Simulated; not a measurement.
**Question.** Te (trigonal Se type, P3_121) is relaxed with r²SCAN+D4 in a plane-wave PAW code. What lattice parameters of the conventional cell result?

**Answer.** a = 4.517 Å, c = 5.923 Å.

**Question.** Give the free coordinates with the occupied sites.

**Answer.** In one choice of origin and axes:

```tsv
atom	site	symmetry	x	y	z
Te	3a	.2.	0.7393	0.7393	0.0000
```

**Question.** Is it a metal or does it have a gap at this level?

**Answer.** A gap of 0.41 eV, indirect.

Measured, for comparison: gap (eV) 0.33 [compiled measured gap; temperature not stated; as given in Manish Kothakonda, Aaron D. Kaplan, Eric B. Isaacs et al., ACS Materials Au (2022), arXiv:2208.02841] against 0.41 (no spin–orbit coupling). The calculation is for a static lattice.

The cell was relaxed with r²SCAN+D4 under the symmetry of its start. Scalar-relativistic: spin–orbit coupling is off unless named, which matters more the heavier the elements.

Potentials: the later of the program's two PAW sets.
